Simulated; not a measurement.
# AlBH2 (singlet): correlated methods under varied settings at distance B1–H3 = 1.700 Å

Aim: run AlBH2 (singlet) at one geometry under a spread of methods and options, and see what each costs and gives.

The runs use an electronic-structure code, Gaussian basis; the settings change from run to run.

12 further runs of the same task are left out: 7 that didn't finish, 5 set aside as unsound or not needed.

**1. What is computed**

The geometry derives from a PBE0/def2-TZVP stationary point (not a proven minimum). One bond is set to the value named and the two fragments are kept rigid.

4 atoms, charge 0, spin multiplicity 1.

Atoms are counted from 1 here; the program's logs count them from 0.

Bond lengths: B1–Al2 2.240 Å, B1–H4 1.206 Å. Angles: Al2–B1–H4 123.6°.

**2. BCCD on RHF/cc-pVDZ**

Input file in.yaml:

```yaml
crystal:
  periodic: [false, false, false]
  atoms:
    - {symbol: B, position_ang: [0.000000, -0.010424, 1.477871]}
    - {symbol: Al, position_ang: [0.000000, -0.010424, -0.762580]}
    - {symbol: H, position_ang: [0.000000, 1.406238, 2.417589]}
    - {symbol: H, position_ang: [0.000000, -1.015404, 2.144507]}
basis:
  gaussian: {orbitals: cc-pVDZ}
magnetization: {spin_polarized: false}
correlation: {method: bccd, electrons: all}
```

Run with:

```sh
dft run in.yaml --threads 1 --pin off --events-out ev --progress --plain --max-ram 2393MiB
```

Output:

```text
Functional definition: HF
  name "HF"
  cite "Fock, Z. Phys. 61, 126 (1930) doi:10.1007/BF01340294"
  parent pbe
  exchange = exact_x
  correlation = 0
403 factors; integrals over basis functions are off by at most 1.0e-3 eV
mean field evaluation 1: about -7281.7381 eV, gradient 1.0e1 eV
mean field evaluation 2: about -7281.7384 eV, gradient 1.0e1 eV
mean field evaluation 4: about -7282.5831 eV, gradient 7.7e-1 eV
mean field evaluation 8: about -7282.5900 eV, gradient 9.5e-4 eV
mean field evaluation 16: about -7282.5900 eV, gradient 2.6e-6 eV
mean field evaluation 32: about -7278.8084 eV, gradient 5.3e-4 eV
mean field -7282.59000412 eV, -267.6302463345 hartree, gradient 2.6e-6 eV, S^2 0.000000; 0 other end points of the search recorded, 0 dependent functions left out; unrestricted orbitals would lower it
reference -7282.59000412 eV, -267.6302463345 hartree; 10, 10 occupied and 32, 32 virtual orbitals, 403 factors
second order -3.64277218 eV of doubles, -0.00000000 eV of singles
cycle   1  -4.37244165 eV  change   -7.3e-1 eV  update   8.5e-2
cycle   2  -4.71219100 eV  change   -3.4e-1 eV  update   3.7e-2
cycle   3  -4.73276034 eV  change   -2.1e-2 eV  update   1.1e-2
cycle   4  -4.73328856 eV  change   -5.3e-4 eV  update   4.6e-3
cycle   5  -4.73415604 eV  change   -8.7e-4 eV  update   2.2e-3
cycle   6  -4.73384932 eV  change    3.1e-4 eV  update   1.1e-3
cycle   7  -4.73399211 eV  change   -1.4e-4 eV  update   5.0e-4
cycle   8  -4.73438098 eV  change   -3.9e-4 eV  update   1.9e-4
cycle   9  -4.73428799 eV  change    9.3e-5 eV  update   7.6e-5
cycle  10  -4.73429628 eV  change   -8.3e-6 eV  update   3.0e-5
cycle  11  -4.73428804 eV  change    8.2e-6 eV  update   1.1e-5
Total energy: -7287.32429216 eV, -267.8042282109 hartree
```

Wall time 0.66 s (1 thread of Arm Neoverse V1, shared host).

From the report: correlation -4.7343 eV; largest double amplitude 0.08.

**3. CCSD(T) on RHF/aug-cc-pVDZ**

in.yaml: that of step 2 with these lines changed.

```diff
@@ -8,4 +8,5 @@
 basis:
-  gaussian: {orbitals: cc-pVDZ}
+  gaussian: {orbitals: aug-cc-pVDZ}
 magnetization: {spin_polarized: false}
-correlation: {method: bccd, electrons: all}
+correlation: {method: ccsd_t, electrons: outside_noble_gas}
+scf: {lower_state_search: light}
```

Launched as before.

Output, cut to the lines that bear on the results:

```text
Functional definition: HF
  name "HF"
  cite "Fock, Z. Phys. 61, 126 (1930) doi:10.1007/BF01340294"
  parent pbe
[...]
670 factors; integrals over basis functions are off by at most 1.0e-3 eV
[...]
mean field -7282.63048775 eV, -267.6317340804 hartree, gradient 1.6e-6 eV, S^2 0.000000; 3 other end points of the search recorded, 0 dependent functions left out; unrestricted orbitals would lower it
6 core orbitals not correlated: weight in the atoms' cores, before any rotation towards them, 1.000 or more for the frozen orbitals, at most 0.000 for the correlated occupied ones
reference -7282.63048775 eV, -267.6317340804 hartree; 4, 4 occupied and 58, 58 virtual orbitals, 670 factors
second order -3.58275068 eV of doubles, -0.00000000 eV of singles
cycle   1  -4.31351612 eV  change   -7.3e-1 eV  update   8.5e-2
[...]
cycle  12  -4.69291919 eV  change   -2.0e-7 eV  update   5.1e-6
perturbative correction -0.13553902 eV, -0.0049809672 hartree
Total energy: -7287.45894596 eV, -267.8091766470 hartree
```

Wall time 1.5 s (1 thread of Arm Neoverse V1, shared host).

From the report: correlation -4.8285 eV; T1 0.016; largest double amplitude 0.07.

**4. CCSD on RHF/cc-pVDZ**

in.yaml: that of step 3 with these lines changed.

```diff
@@ -8,5 +8,5 @@
 basis:
-  gaussian: {orbitals: aug-cc-pVDZ}
+  gaussian: {orbitals: cc-pVDZ}
 magnetization: {spin_polarized: false}
-correlation: {method: ccsd_t, electrons: outside_noble_gas}
-scf: {lower_state_search: light}
+correlation: {method: ccsd, electrons: outside_noble_gas}
+accuracy: high
```

The command is unchanged.

Output, cut to the lines that bear on the results:

```text
Functional definition: HF
  name "HF"
  cite "Fock, Z. Phys. 61, 126 (1930) doi:10.1007/BF01340294"
  parent pbe
[...]
891 factors; integrals over basis functions are off by at most 3.3e-9 eV
[...]
mean field -7282.59000932 eV, -267.6302465259 hartree, gradient 2.2e-8 eV, S^2 0.000000; 0 other end points of the search recorded, 0 dependent functions left out; unrestricted orbitals would lower it
6 core orbitals not correlated: weight in the atoms' cores, before any rotation towards them, 1.000 or more for the frozen orbitals, at most 0.000 for the correlated occupied ones
reference -7282.59000932 eV, -267.6302465259 hartree; 4, 4 occupied and 32, 32 virtual orbitals, 891 factors
second order -3.46742245 eV of doubles, -0.00000000 eV of singles
cycle   1  -4.19557600 eV  change   -7.3e-1 eV  update   8.5e-2
[...]
cycle  27  -4.57540486 eV  change  -1.1e-10 eV  update  7.0e-10
Total energy: -7287.16541419 eV, -267.7983895533 hartree
```

Wall time 0.85 s (1 thread of Arm Neoverse V1, shared host).

From the report: correlation -4.5754 eV; T1 0.016; largest double amplitude 0.09.

**5. CCSD(T) on UHF/STO-3G**

in.yaml: that of step 4 with these lines changed.

```diff
@@ -8,5 +8,4 @@
 basis:
-  gaussian: {orbitals: cc-pVDZ}
-magnetization: {spin_polarized: false}
-correlation: {method: ccsd, electrons: outside_noble_gas}
-accuracy: high
+  gaussian: {orbitals: STO-3G}
+magnetization: {spin_polarized: true, initial_magnetization: 0}
+correlation: {method: ccsd_t, electrons: outside_noble_gas, diis_vectors: 4}
```

The command is unchanged.

Output, cut to the lines that bear on the results:

```text
Functional definition: HF
  name "HF"
  cite "Fock, Z. Phys. 61, 126 (1930) doi:10.1007/BF01340294"
  parent pbe
[...]
180 factors; integrals over basis functions are off by at most 9.5e-5 eV
[...]
mean field -7192.77791734 eV, -264.3297130224 hartree, gradient 1.2e-6 eV, S^2 0.000000; 11 other end points of the search recorded, 0 dependent functions left out
determinant -7192.77791734 eV, -264.3297130224 hartree, with singles and doubles -7195.67649485 eV, -264.4362337812 hartree
determinant -7191.18711368 eV, -264.2712520659 hartree, with singles and doubles -7193.96980471 eV, -264.3735140754 hartree
6 core orbitals not correlated: weight in the atoms' cores, before any rotation towards them, 1.000 or more for the frozen orbitals, at most 0.000 for the correlated occupied ones
reference -7192.77791734 eV, -264.3297130224 hartree; 4, 4 occupied and 6, 6 virtual orbitals, 180 factors
second order -1.86626631 eV of doubles, -0.00000000 eV of singles
cycle   1  -2.89826441 eV  change    3.1e-4 eV  update   7.9e-4
[...]
cycle   7  -2.89822218 eV  change    3.7e-7 eV  update   2.0e-6
perturbative correction -0.02429684 eV, -0.0008928925 hartree
Total energy: -7195.70043636 eV, -264.4371136155 hartree
```

Run time: 0.51 s. Hardware: 1 thread of Arm Neoverse V1, shared host.

From the report: ⟨S²⟩ of the determinant 0.000 (pure singlet: 0.00); correlation -2.9225 eV; T1 0.011; largest double amplitude 0.13.

**6. BCCD(T) on RHF/def2-mTZVP**

in.yaml: that of step 5 with these lines changed.

```diff
@@ -8,4 +8,6 @@
 basis:
-  gaussian: {orbitals: STO-3G}
-magnetization: {spin_polarized: true, initial_magnetization: 0}
-correlation: {method: ccsd_t, electrons: outside_noble_gas, diis_vectors: 4}
+  gaussian: {orbitals: def2-mTZVP}
+magnetization: {spin_polarized: false}
+hamiltonian: {pseudopotentials: {relativity: none}}
+correlation: {method: bccd_t, electrons: all}
+output: {forces: true}
```

Same command.

Output, cut to the lines that bear on the results:

```text
Functional definition: HF
  name "HF"
  cite "Fock, Z. Phys. 61, 126 (1930) doi:10.1007/BF01340294"
  parent pbe
[...]
439 factors; integrals over basis functions are off by at most 1.0e-3 eV
[...]
mean field -7282.65406227 eV, -267.6326004283 hartree, gradient 2.3e-6 eV, S^2 0.000000; 1 other end points of the search recorded, 0 dependent functions left out; unrestricted orbitals would lower it
reference -7282.65406227 eV, -267.6326004283 hartree; 10, 10 occupied and 37, 37 virtual orbitals, 439 factors
second order -5.42876483 eV of doubles, -0.00000000 eV of singles
cycle   1  -6.07298800 eV  change   -6.4e-1 eV  update   8.6e-2
[...]
cycle  13  -6.44044831 eV  change   -4.6e-6 eV  update   1.6e-6
perturbative correction -0.16940701 eV, -0.0062255930 hartree
[...]
Total energy: -7289.26391760 eV, -267.8755081311 hartree
Atom 0 at     0.000000    -0.010424     1.477871 Å, force    -0.000000     2.306948     1.394711 eV/Å
Atom 1 at     0.000000    -0.010424    -0.762580 Å, force     0.000000     0.129701     0.167032 eV/Å
Atom 2 at     0.000000     1.406238     2.417589 Å, force     0.000000    -2.740931    -1.747974 eV/Å
Atom 3 at     0.000000    -1.015404     2.144507 Å, force    -0.000000     0.304281     0.186231 eV/Å
Dipole moment:    -0.000000    -0.144212    -0.176885 e Å
```

It took 4.1 s on 1 thread of Arm Neoverse V1, shared host.

From the report: correlation -6.6099 eV; largest double amplitude 0.08.

**7. BCCD on UHF/6-31G**

Input file in.yaml:

```yaml
crystal:
  periodic: [false, false, false]
  atoms:
    - {symbol: B, position_ang: [0.000000, -0.010424, 1.477871]}
    - {symbol: Al, position_ang: [0.000000, -0.010424, -0.762580]}
    - {symbol: H, position_ang: [0.000000, 1.406238, 2.417589]}
    - {symbol: H, position_ang: [0.000000, -1.015404, 2.144507]}
basis:
  gaussian: {orbitals: 6-31G, point_charges: [{charge: -0.50, position_ang: [4.496, -0.470, 0.824]}]}
magnetization: {spin_polarized: true, initial_magnetization: 0}
correlation: {method: bccd, electrons: outside_noble_gas, diis_vectors: 2}
output: {forces: true}
```

Launched as before.

Output, cut to the lines that bear on the results:

```text
Functional definition: HF
  name "HF"
  cite "Fock, Z. Phys. 61, 126 (1930) doi:10.1007/BF01340294"
  parent pbe
[...]
328 factors; integrals over basis functions are off by at most 2.6e-4 eV
[...]
mean field -7281.82172342 eV, -267.6020125396 hartree, gradient 2.6e-6 eV, S^2 0.389131; 11 other end points of the search recorded, 0 dependent functions left out
determinant -7281.82172342 eV, -267.6020125396 hartree, with singles and doubles -7284.79777601 eV, -267.7113804551 hartree
determinant -7280.81344045 eV, -267.5649588238 hartree, with singles and doubles -7283.90820795 eV, -267.6786894318 hartree
determinant -7280.07349726 eV, -267.5377664133 hartree, with singles and doubles -7282.90991542 eV, -267.6420028579 hartree
6 core orbitals not correlated: weight in the atoms' cores, before any rotation towards them, 1.000 or more for the frozen orbitals, at most 0.000 for the correlated occupied ones
reference -7281.82172342 eV, -267.6020125396 hartree; 4, 4 occupied and 16, 16 virtual orbitals, 328 factors
second order -2.04532024 eV of doubles, -0.00000000 eV of singles
cycle   1  -3.01763004 eV  change   -4.2e-2 eV  update   2.1e-2
[...]
cycle   6  -3.01692220 eV  change   -5.2e-8 eV  update   1.7e-7
[...]
Total energy: -7284.83864562 eV, -267.7128823856 hartree
Atom 0 at     0.000000    -0.010424     1.477871 Å, force     0.116585     2.580044     1.727063 eV/Å
Atom 1 at     0.000000    -0.010424    -0.762580 Å, force     0.041020     0.138377    -0.290628 eV/Å
Atom 2 at     0.000000     1.406238     2.417589 Å, force    -0.047301    -2.723856    -1.774442 eV/Å
Atom 3 at     0.000000    -1.015404     2.144507 Å, force    -0.037961     0.004459     0.363442 eV/Å
Dipole moment:     0.124042    -0.152102    -0.047086 e Å
```

Wall time 1.8 s (1 thread of Arm Neoverse V1, shared host).

From the report: ⟨S²⟩ of the determinant 0.389 (pure singlet: 0.00); correlation -3.0169 eV; largest double amplitude 0.09.

**8. NEVPT2(2,8)/cc-pVDZ**

Input file in.yaml:

```yaml
crystal:
  periodic: [false, false, false]
  atoms:
    - {symbol: B, position_ang: [0.000000, -0.010424, 1.477871]}
    - {symbol: Al, position_ang: [0.000000, -0.010424, -0.762580]}
    - {symbol: H, position_ang: [0.000000, 1.406238, 2.417589]}
    - {symbol: H, position_ang: [0.000000, -1.015404, 2.144507]}
basis:
  gaussian: {orbitals: cc-pVDZ}
correlation: {method: sc_nevpt2, electrons: outside_noble_gas, active_space: {window: {electrons: 2, orbitals: 8}}}
```

Same command.

Output, cut to the lines that bear on the results:

```text
Functional definition: HF
  name "HF"
  cite "Fock, Z. Phys. 61, 126 (1930) doi:10.1007/BF01340294"
  parent pbe
[...]
403 factors; integrals over basis functions are off by at most 1.0e-3 eV
[...]
mean field -7282.59000412 eV, -267.6302463345 hartree, gradient 2.6e-6 eV, S^2 0.000000; 0 other end points of the search recorded, 0 dependent functions left out; unrestricted orbitals would lower it
reference -7282.59000412 eV, -267.6302463345 hartree; 10, 10 occupied and 32, 32 virtual orbitals, 403 factors
state -7283.59463341 eV, -267.6671657799 hartree
state -7283.59463341 eV, -267.6671657799 hartree; corrected -7286.33633378 eV, -267.7679214102 hartree
state -7283.56263216 eV, -267.6659897558 hartree
state -7283.56263216 eV, -267.6659897558 hartree; corrected -7286.12275359 eV, -267.7600724832 hartree
state -7283.59463341 eV, -267.6671657799 hartree; corrected -7286.33633378 eV, -267.7679214102 hartree
Total energy: -7286.33633378 eV, -267.7679214102 hartree
```

Run time: 6.5 s. Hardware: 1 thread of Arm Neoverse V1, shared host.

From the report: 64 determinants; active occupations 1.87, 0.06, 0.06, 0.01, 0.00, 0.00, 0.00, 0.00.

**9. NEVPT2(6,4)/def2-mTZVP**

in.yaml: that of step 8 with these lines changed.

```diff
@@ -8,3 +8,3 @@
 basis:
-  gaussian: {orbitals: cc-pVDZ}
-correlation: {method: sc_nevpt2, electrons: outside_noble_gas, active_space: {window: {electrons: 2, orbitals: 8}}}
+  gaussian: {orbitals: def2-mTZVP, fitting: {mean_field: def2-universal-jkfit}}
+correlation: {method: sc_nevpt2, electrons: outside_noble_gas, active_space: {window: {electrons: 6, orbitals: 4}}}
```

Same command.

Output:

```text
Functional definition: HF
  name "HF"
  cite "Fock, Z. Phys. 61, 126 (1930) doi:10.1007/BF01340294"
  parent pbe
  exchange = exact_x
  correlation = 0
239 factors; integrals over basis functions are off by at most 9.3e-1 eV
mean field evaluation 1: about -7281.6980 eV, gradient 1.1e1 eV
mean field evaluation 2: about -7282.5180 eV, gradient 3.8e0 eV
mean field evaluation 4: about -7282.6536 eV, gradient 2.6e-1 eV
mean field evaluation 8: about -7278.8064 eV, gradient 2.7e-1 eV
mean field -7282.65444926 eV, -267.6326146498 hartree, gradient 1.7e-6 eV, S^2 0.000000; 2 other end points of the search recorded, 0 dependent functions left out; unrestricted orbitals would lower it
reference -7282.65444926 eV, -267.6326146498 hartree; 10, 10 occupied and 37, 37 virtual orbitals, 239 factors
state -7283.35491513 eV, -267.6583562957 hartree
state -7283.35491513 eV, -267.6583562957 hartree; corrected -7285.61057842 eV, -267.7412503926 hartree
WARN: 1 active orbitals are nearly empty or full. The corrections depend on them more than the energy does, and are more stable in an active space without them
Total energy: -7285.61057842 eV, -267.7412503926 hartree
```

Run time: 0.69 s. Hardware: 1 thread of Arm Neoverse V1, shared host.

From the report: 16 determinants; active occupations 2.00, 2.00, 1.94, 0.06. The report marks this result as in doubt.

**10. HF/def2-SVPD**

Input file in.yaml:

```yaml
crystal:
  periodic: [false, false, false]
  atoms:
    - {symbol: B, position_ang: [0.000000, -0.010424, 1.477871]}
    - {symbol: Al, position_ang: [0.000000, -0.010424, -0.762580]}
    - {symbol: H, position_ang: [0.000000, 1.406238, 2.417589]}
    - {symbol: H, position_ang: [0.000000, -1.015404, 2.144507]}
basis:
  gaussian: {orbitals: def2-SVPD}
magnetization: {spin_polarized: false}
hamiltonian: {xc: hf}
scf: {lower_state_search: off}
output: {orbitals: {seedname: orbitals}}
```

The command is unchanged.

Output:

```text
Functional definition: HF
  name "HF"
  cite "Fock, Z. Phys. 61, 126 (1930) doi:10.1007/BF01340294"
  parent pbe
  exchange = exact_x
  correlation = 0
these checks for a lower state are left out or cut short: stability, starts, cluster_reference, orbital_swaps, neighbouring_geometries, increment
622 factors; their error is unknown
mean field evaluation 1: about -7278.6235 eV, gradient 1.0e1 eV
mean field evaluation 2: about -7279.3770 eV, gradient 3.5e0 eV
mean field evaluation 4: about -7279.4952 eV, gradient 2.1e-1 eV
mean field evaluation 8: about -7279.8390 eV, gradient 4.7e-4 eV
mean field -7279.83897885 eV, -267.5291480206 hartree, gradient 9.0e-7 eV, S^2 0.000000; 0 other end points of the search recorded, 0 dependent functions left out
reference -7279.83897885 eV, -267.5291480206 hartree; 10, 10 occupied and 50, 50 virtual orbitals, 622 factors
Total energy: -7279.83897885 eV, -267.5291480206 hartree
Checks for a lower state left out: stability, starts, cluster_reference, orbital_swaps, neighbouring_geometries, increment
```

Wall time 0.18 s (1 thread of Arm Neoverse V1, shared host).

**11. All runs side by side**

Where basis and cores are those of an earlier RCCSDT(Q)/cc-pVDZ run (-7287.3217 eV), and the state is the same kind, the miss against it is given. † marks a result that the program doubts.

| level | correlated | functions | energy (eV) | from RCCSDT(Q) (meV) | time |
| --- | --- | --- | --- | --- | --- |
| BCCD on RHF/cc-pVDZ | all | 42 | -7287.3243 |  | 0.66 s |
| CCSD(T) on RHF/aug-cc-pVDZ | outside noble gas | 68 | -7287.4589 |  | 1.5 s |
| CCSD on RHF/cc-pVDZ | outside noble gas | 42 | -7287.1654 | 156.3 | 0.85 s |
| CCSD(T) on UHF/STO-3G | outside noble gas | 16 | -7195.7004 |  | 0.51 s |
| BCCD(T) on RHF/def2-mTZVP | all | 47 | -7289.2639 |  | 4.1 s |
| BCCD on UHF/6-31G (beside a point charge) | outside noble gas | 26 | -7284.8386 |  | 1.8 s |
| NEVPT2(2,8)/cc-pVDZ | outside noble gas | 42 | -7286.3363 | 985.3 | 6.5 s |
| NEVPT2(6,4)/def2-mTZVP † | outside noble gas | 47 | -7285.6106 |  | 0.69 s |
| HF/def2-SVPD |  | 60 | -7279.8390 |  | 0.18 s |

**12. Results**

| quantity | value |
| --- | --- |
| runs | 9 |
| quickest | HF/def2-SVPD, 0.18 s |
| slowest | NEVPT2(2,8)/cc-pVDZ, 6.5 s |

In words: Total energies in different bases, with other cores or another treatment of relativity can't be set against each other. NEVPT2(2,8)/cc-pVDZ took 36 times as long as HF/def2-SVPD; the jobs differ in more than the method. Among the correlated runs with a miss given, it spans +156 to +985 meV.
